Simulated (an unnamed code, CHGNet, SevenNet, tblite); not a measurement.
## 2H MoSe2, equilibrium lattice constant a

Reference value: 3.289 Å (measured, 300 K, no zero-point or thermal correction; as tabulated in arXiv:1605.07067).

| level (code) | value (Å) | difference (%) |
|---|---|---|
| IPEA1-xTB (tblite) | 3.368 | +2.40 |
| CHGNet 0.3.0 (CHGNet) | 3.325 | +1.09 |
| SevenNet-0 (SevenNet) | 3.327 | +1.16 |
| SevenNet-l3i5 (SevenNet) | 3.328 | +1.19 |
| LDA (unnamed code) | 3.248 | -1.25 |
| PBE (unnamed code) | 3.321 | +0.97 |
| PBEsol (unnamed code) | 3.269 | -0.61 |
| PBE-D3(BJ) (unnamed code) | 3.277 | -0.36 |
| PBE-D4 (unnamed code) | 3.281 | -0.24 |
| rVV10 (unnamed code) | 3.356 | +2.04 |
| HSE06 (unnamed code) | 3.282 | -0.21 |
| PBE0 (unnamed code) | 3.281 | -0.24 |

Leaving aside IPEA1-xTB, which can be fitted to such values or carry a doubt: The reference is not for a static lattice or low temperature, so close values are not ranked against it. Off by more than 1.25 % (a bound picked here): rVV10 (+2.04 %).

The reference has no zero-point or thermal correction, while the calculations are for a static lattice, so the differences are not the levels' errors alone. A static lattice is as a rule a little smaller than the measured one.  IPEA1-xTB: this parameter set was refitted to ionisation energies, not structures. IPEA1-xTB: the run uses a supercell at the zone centre in place of a k mesh. CHGNet 0.3.0: the cell moved over 20 % in volume from its start. LDA, PBE, PBEsol, HSE06, PBE0: the cell comes from a level without a dispersion term, which matters for the spacing of layers, chains or molecules. Cutoffs and k meshes differ between the levels. The unnamed code's density-functional and Hartree–Fock values are scalar-relativistic unless marked +SOC, with PAW data made under PBE.

Machine-learned potentials (CHGNet 0.3.0, SevenNet-0, SevenNet-l3i5) are trained on DFT data, which may include these solids.

Differences are worked out from the printed values.

The unnamed code is a program for electronic structure.
